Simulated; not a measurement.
# Zinc-blende CuI: properties by level of theory

Reference values: lattice constant a 6.053 ± 0.003 Å (measured, temperature not stated, not corrected to a static lattice, our sources range from 6.044 to 6.054; as tabulated in arXiv:2305.18931); bulk modulus 36.6 GPa (measured, temperature not stated, no zero-point or thermal correction; as tabulated in Gopakumar et al. (2017), arXiv:1612.07068); band gap 3.12 eV (measured, temperature not stated, no zero-point or thermal correction, our sources range from 2.95 to 3.12; as tabulated in Abedi et al. (2022), arXiv:2211.14644).

```
level (code)           equilibrium lattice constant a (Å)  bulk modulus (GPa)  band gap (eV)
---------------------  ----------------------------------  ------------------  -------------
BLYP                                       6.251                30.2     (withheld)
PBE+SOC                                    6.082                38.6     (withheld)
r²SCAN-D4                             (withheld)                46.2     (withheld)
r²SCAN0                                    6.061                39.7           3.64
Hartree–Fock                               6.638          (withheld)           9.87
```

Task: What belongs in the gaps?

Result: 
- BLYP, band gap (eV): 1.19
- PBE+SOC, band gap (eV): 0.99
- r²SCAN-D4, equilibrium lattice constant a (Å): 5.991
- r²SCAN-D4, band gap (eV): 1.72
- Hartree–Fock, bulk modulus (GPa): 16.7

Differences from the reference values (errors of the level alone only where the reference is corrected to a static lattice):

```
level         lattice constant a (%)  bulk modulus (%)
------------  ----------------------  ----------------
BLYP                           +3.27             -17.5
PBE+SOC                        +0.48              +5.5
r²SCAN-D4                      -1.02               +26
r²SCAN0                        +0.13              +8.5
Hartree–Fock                   +9.66               -54
```

Nearest: lattice constant a, not ranked (reference at room or unstated temperature); bulk modulus, not ranked (reference at room or unstated temperature).

Computed values are for a static lattice. Levels without +SOC have no spin–orbit coupling; where heavier elements are present it shifts gaps, mostly down, and can invert bands.  Band gaps are at the measured cell, r²SCAN-D4's at the level's own relaxed cell; lattice constants and bulk moduli come from each level's own equation of state. Cutoffs and k meshes differ between the levels. The program's density-functional and Hartree–Fock values are scalar-relativistic unless marked +SOC, with PAW data made under PBE.

Caveats: the cell's volume is over a tenth larger than the published one with BLYP and Hartree–Fock, in the same zinc-blende structure. The program's density-functional and Hartree–Fock values are scalar-relativistic unless marked +SOC, with PAW data made under PBE.

Differences are worked out from the printed values.

The computed numbers hold no vibrational or temperature effects.
